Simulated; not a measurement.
NbC (rock salt, Fm-3m), PBEsol in a plane-wave PAW code, all energies at zero smearing, with the estimated change up to a 700 eV cutoff added, with one set of potentials and settings (totals compare only within such a set). Cell of 2 atoms (1 Nb, 1 C): -4743.390 eV.

| element | reference phase | E (eV/atom) |
|---|---|---|
| Nb | Im-3m, 1 atoms in the cell | -4495.4542 |
| C | P6_3/mmc, 4 atoms in the cell | -246.6950 |

Formation energy per atom, worked out: (-4743.390 − 1×(-4495.4542) − 1×(-246.6950))/2 = -0.620 eV/atom (-60 kJ per mol of atoms), at 0 K, without zero-point energy or fitted corrections.

Measured, for comparison: ΔH_f (eV/atom) -0.73 [room temperature; 298 K; as given in Amanda Wang, Ryan Kingsbury, Matthew McDermott et al., Scientific Reports (2021), doi:10.1038/s41598-021-94550-5] against -0.62. The calculation is for a static lattice.

The cell was relaxed with PBEsol under the symmetry of its start; of distortions, only those at the zone centre were tested. The run is not spin-polarised. The references are the lowest solids computed at this level, not always the standard phases.

Potentials: the later of the program's two PAW sets.
